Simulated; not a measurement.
**C₃H₅FO: inputs that go wrong**

3 inputs were typed for C₃H₅FO. Each is run as it stands; the log then has to tell whether the result can be used.

Computed with an electronic-structure code, Gaussian basis. Level: the settings change from run to run.

## (1) The relaxed structure

The structure was relaxed beforehand with PBE0-D4 in a triple-zeta def2 set.

SMILES `FC1CCO1`, 10 atoms, charge 0, spin multiplicity 1.

Atoms are counted from 1 here; the program's logs count them from 0.

Bond lengths: F1–C2 1.371 Å, C2–C3 1.523 Å, C2–O5 1.398 Å, C2–H6 1.094 Å, C3–C4 1.530 Å, C3–H7 1.088 Å, C3–H8 1.089 Å, C4–O5 1.442 Å, C4–H9 1.092 Å, C4–H10 1.093 Å. Angles: F1–C2–C3 113.3°, F1–C2–O5 111.2°, F1–C2–H6 106.3°, C3–C2–O5 92.8°, C3–C2–H6 119.9°, O5–C2–H6 112.8°, C2–C3–C4 84.1°, C2–C3–H7 113.6°, C2–C3–H8 114.9°, C4–C3–H7 116.4°, C4–C3–H8 115.5°, H7–C3–H8 110.2°, C3–C4–O5 90.8°, C3–C4–H9 116.0°, C3–C4–H10 116.2°, O5–C4–H9 111.2°, O5–C4–H10 111.6°, H9–C4–H10 109.8° and more.

Coordinates:

```tsv
atom	x (Å)	y (Å)	z (Å)
F1	-1.9967	-0.4358	-0.4135
C2	-0.9866	0.2082	0.2537
C3	0.2424	0.4593	-0.6099
C4	0.9066	-0.5653	0.3128
O5	-0.2986	-0.6676	1.0983
H6	-1.4535	1.0383	0.7922
H7	0.1128	0.1620	-1.6486
H8	0.6435	1.4697	-0.5546
H9	1.7400	-0.1977	0.9149
H10	1.1734	-1.5222	-0.1423
```

## (2) Try 1

Input file in.yaml:

```yaml
crystal:
  periodic: [false, false, false]
  atoms:
    - {symbol: F, position_ang: [-1.996711, -0.435797, -0.413511]}
    - {symbol: C, position_ang: [-0.986617, 0.208215, 0.253697]}
    - {symbol: C, position_ang: [0.242404, 0.459259, -0.609931]}
    - {symbol: C, position_ang: [0.906637, -0.565269, 0.312823]}
    - {symbol: O, position_ang: [-0.298637, -0.667560, 1.098276]}
    - {symbol: H, position_ang: [-1.453480, 1.038283, 0.792181]}
    - {symbol: H, position_ang: [0.112814, 0.162012, -1.648619]}
    - {symbol: H, position_ang: [0.643455, 1.469705, -0.554567]}
    - {symbol: H, position_ang: [1.739952, -0.197708, 0.914871]}
    - {symbol: H, position_ang: [1.173382, -1.522239, -0.142321]}
basis:
  gaussian: {orbitals: def2-SVP, point_charges: [{charge: 2.00, position_ang: [4.990, 0.138, 0.855]}]}
magnetization: {spin_polarized: true, initial_magnetization: 2}
hamiltonian: {xc: {name: HF}, dispersion: d2}
```

Started as:

```sh
dft run in.yaml --threads 4 --pin off --events-out ev --progress --plain --max-ram 10444MiB
```

The log of the run:

```text
Error: YAML parse error: error: line 17 column 43: hamiltonian.dispersion: `d2` is not `none`, `rvv10`, `d3bj`, `d3bjatm`, `d4` or a map `{method: …, s8: …, a1: …, a2_bohr: …}` (numbers without units, a2 in bohr) or `{method: …, functional: …}`
  --> <input>:17:43
   |
15 |   gaussian: {orbitals: def2-SVP, point_charges: [{charge: 2.00, position_ang: [4.990, 0.138, 0.855]}]}
16 | magnetization: {spin_polarized: true, initial_magnetization: 2}
17 | hamiltonian: {xc: {name: HF}, dispersion: d2}
   |                                           ^ hamiltonian.dispersion: `d2` is not `none`, `rvv10`, `d3bj`, `d3bjatm`, `d4` or a map `{method: …, s8: …, a1: …, a2_bohr: …}` (numbers without units, a2 in bohr) or `{method: …, functional: …}`
```

Run time: 0.05 s. Hardware: 4 threads of Arm Neoverse V1, shared host.

Diagnosis: Refused before any calculation. d2 isn't among the dispersion terms that the program offers. It also asks for charge 0 and multiplicity 3, another species or state than the molecule above. Cure: name d3bj, d3bjatm, d4 or rvv10, or leave the key out, and remove the point charge, and set charge and spin to those of the species named.

## (3) Try 2

Input file in.yaml:

```yaml
crystal:
  periodic: [false, false, false]
  atoms:
    - {symbol: F, position_ang: [-3.799674, -0.712566, -0.734888]}
    - {symbol: C, position_ang: [-1.756300, 0.526981, 0.751065]}
    - {symbol: C, position_ang: [0.435322, 0.801111, -1.228114]}
    - {symbol: C, position_ang: [1.736697, -0.937167, 0.680804]}
    - {symbol: O, position_ang: [-0.367719, -1.621660, 2.235682]}
    - {symbol: H, position_ang: [-2.600085, 2.138067, 1.433408]}
    - {symbol: H, position_ang: [-0.094987, 0.293627, -3.350734]}
    - {symbol: H, position_ang: [1.310148, 2.698219, -1.091599]}
    - {symbol: H, position_ang: [3.847209, -0.581274, 1.777574]}
    - {symbol: H, position_ang: [2.525436, -2.843725, -0.232877]}
basis:
  gaussian: {orbitals: 6-31G}
total_charge: -1
magnetization: {spin_polarized: true, initial_magnetization: 1}
hamiltonian: {xc: {name: PBE0-DH}}
output: {forces: true}
```

Launched as before.

The log of the run (excerpt; [...] marks lines left out):

```text
Functional definition: PBE0-DH
  name "PBE0-DH"
  cite "Brémond & Adamo, J. Chem. Phys. 135, 024106 (2011) doi:10.1063/1.3604569"
  cite "Perdew, Burke & Ernzerhof, Phys. Rev. Lett. 77, 3865 (1996) doi:10.1103/PhysRevLett.77.3865"
[...]
694 factors; integrals over basis functions are off by at most 2.4e-4 eV
[...]
mean field -7908.06576963 eV, -290.6160567543 hartree, gradient 3.8e-6 eV, S^2 5.881381; 11 other end points of the search recorded, 0 dependent functions left out
5 core orbitals not correlated: weight in the atoms' cores, before any rotation towards them, 1.000 or more for the frozen orbitals, at most 0.000 for the correlated occupied ones
reference -7908.06579564 eV, -290.6160577102 hartree; 16, 15 occupied and 34, 35 virtual orbitals, 694 factors
second order -11.05177812 eV of doubles, -0.00000000 eV of singles
[...]
Total energy: -7909.44726790 eV, -290.6668258795 hartree
Atom 0 at    -3.799674    -0.712566    -0.734888 Å, force     0.685208     0.451492     0.538960 eV/Å
Atom 1 at    -1.756300     0.526981     0.751065 Å, force    -0.845887     1.176519    -0.391416 eV/Å
Atom 2 at     0.435322     0.801111    -1.228114 Å, force     0.084197     0.566290     0.517324 eV/Å
Atom 3 at     1.736697    -0.937167     0.680804 Å, force     0.112998    -0.399926    -0.358596 eV/Å
Atom 4 at    -0.367719    -1.621660     2.235682 Å, force     0.218923     0.271033    -0.338374 eV/Å
Atom 5 at    -2.600085     2.138067     1.433408 Å, force     0.963867    -1.720704    -0.783269 eV/Å
Atom 6 at    -0.094987     0.293627    -3.350734 Å, force     0.220308     0.227905     0.880695 eV/Å
Atom 7 at     1.310148     2.698219    -1.091599 Å, force    -0.644230    -1.348670    -0.117839 eV/Å
Atom 8 at     3.847209    -0.581274     1.777574 Å, force    -0.461783    -0.029428    -0.279910 eV/Å
Atom 9 at     2.525436    -2.843725    -0.232877 Å, force    -0.333600     0.805489     0.332425 eV/Å
Dipole moment:     0.055351    -0.445854     0.414233 e Å
```

It took 19 s on 4 threads of Arm Neoverse V1, shared host.

**Diagnosis.** It ended without an error, which proves nothing about the input. The coordinates are in bohr but typed as ångström. The shortest distance is 1.94 Å (C2–H6), against 1.09 Å in the relaxed molecule. It also asks for charge -1 and multiplicity 2, another species or state than the molecule above. Its energy is no property of the relaxed molecule. To mend it, take the coordinates from the file in ångström, and set charge and spin to those of the species named.

## (4) Try 3

Input file in.yaml:

```yaml
crystal:
  periodic: [false, false, false]
  atoms:
    - {symbol: F, position_ang: [-1.996711, -0.435797, -0.413511]}
    - {symbol: C, position_ang: [-0.986617, 0.208215, 0.253697]}
    - {symbol: C, position_ang: [0.242404, 0.459259, -0.609931]}
    - {symbol: C, position_ang: [0.906637, -0.565269, 0.312823]}
    - {symbol: O, position_ang: [-0.298637, -0.667560, 1.098276]}
    - {symbol: H, position_ang: [-1.453480, 1.038283, 0.792181]}
    - {symbol: H, position_ang: [0.112814, 0.162012, -1.648619]}
    - {symbol: H, position_ang: [0.643455, 1.469705, -0.554567]}
    - {symbol: H, position_ang: [1.739952, -0.197708, 0.914871]}
    - {symbol: H, position_ang: [1.173382, -1.522239, -0.142321]}
basis:
  gaussian: {orbitals: def2-mTZVP}
total_charge: 4
magnetization: {spin_polarized: true, initial_magnetization: 0}
hamiltonian: {xc: {name: PBE-QIDH}}
accuracy: high
scf: {lower_state_search: light}
output: {forces: true}
```

Launched as before.

The log of the run (excerpt; [...] marks lines left out):

```text
Functional definition: PBE-QIDH
  name "PBE-QIDH"
  cite "Brémond, Sancho-García, Pérez-Jiménez & Adamo, J. Chem. Phys. 141, 031101 (2014) doi:10.1063/1.4890314"
  cite "Perdew, Burke & Ernzerhof, Phys. Rev. Lett. 77, 3865 (1996) doi:10.1103/PhysRevLett.77.3865"
[...]
2436 factors; integrals over basis functions are off by at most 3.7e-9 eV
[...]
mean field -7849.77013434 eV, -288.4737316716 hartree, gradient 2.9e-8 eV, S^2 1.859407; 15 other end points of the search recorded, 0 dependent functions left out
5 core orbitals not correlated: weight in the atoms' cores, before any rotation towards them, 1.000 or more for the frozen orbitals, at most 0.000 for the correlated occupied ones
reference -7849.77013538 eV, -288.4737317099 hartree; 13, 13 occupied and 97, 97 virtual orbitals, 2436 factors
second order -20.56321195 eV of doubles, -0.00000000 eV of singles
[...]
Atom 0 at    -1.996711    -0.435797    -0.413511 Å, force    -0.728934    -0.016797     0.399445 eV/Å
Atom 1 at    -0.986617     0.208215     0.253697 Å, force    -0.603894    -3.192507    -2.363673 eV/Å
Atom 2 at     0.242404     0.459259    -0.609931 Å, force    -1.188891     2.021050    -0.509610 eV/Å
Atom 3 at     0.906637    -0.565269     0.312823 Å, force    -6.289886    -0.216724     2.451558 eV/Å
Atom 4 at    -0.298637    -0.667560     1.098276 Å, force     1.502272    -3.449022     2.882781 eV/Å
Atom 5 at    -1.453480     1.038283     0.792181 Å, force    -1.120070     3.113835     1.519446 eV/Å
Atom 6 at     0.112814     0.162012    -1.648619 Å, force     0.689044     0.030168    -3.677245 eV/Å
Atom 7 at     0.643455     1.469705    -0.554567 Å, force     2.192217     2.939723    -1.097730 eV/Å
Atom 8 at     1.739952    -0.197708     0.914871 Å, force     4.341478     2.190491     2.136107 eV/Å
Atom 9 at     1.173382    -1.522239    -0.142321 Å, force     1.206664    -3.420217    -1.741079 eV/Å
Dipole moment:     1.378943     0.545988    -0.268944 e Å
```

Run time: 75 s. Hardware: 4 threads of Arm Neoverse V1, shared host; peak memory 0.92 GiB.

What is wrong: The run converged, but a converged run isn't a right one. The charge is far from anything that the molecule holds. It asks for charge +4; the species has 0. Its energy belongs to another ion. To mend it, type the charge that the molecule really has.

## (5) Summary

```tsv
try	level	ended	cause	time
1	HF/def2-SVP	refused	d2 isn't among the dispersion terms that the program offers	0.05 s
2	PBE0-DH/6-31G	converged	the coordinates are in bohr but typed as ångström	19 s
3	PBE-QIDH/def2-mTZVP	converged	the charge is far from anything that the molecule holds	75 s
```

In words: 1 refused, 2 converged. A refusal costs next to no computing time. The dangerous case is the input that converges on a wrong geometry, charge, spin, basis or grid: often only a look at the input shows it.
